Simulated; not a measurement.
Q: CoSi$_{2}$ (fluorite or antifluorite type, space group No. 225) is relaxed with r²SCAN in a plane-wave PAW code. What lattice parameters of the conventional cell result?

A: a = 5.315 Å.

Q: Is it a metal or does it have a gap at this level?

A: No gap at this level.

Measured, for comparison: a (Å) 5.365 [room temperature; as given in Ganesh Hegde, R. Chris Bowen, Applied Physics Letters (2014), arXiv:1405.1317] against 5.315. The calculation is for a static lattice.

Space group Fm-3m (fluorite or antifluorite type). The r²SCAN relaxation kept the symmetry of its start; of distortions, only those at the zone centre were tested. No spin polarisation was allowed.

Potentials: the earlier of the program's two PAW sets. The files were generated under PBE; for other functionals the program regenerates the frozen cores, and for LDA and PBEsol the local potential too.
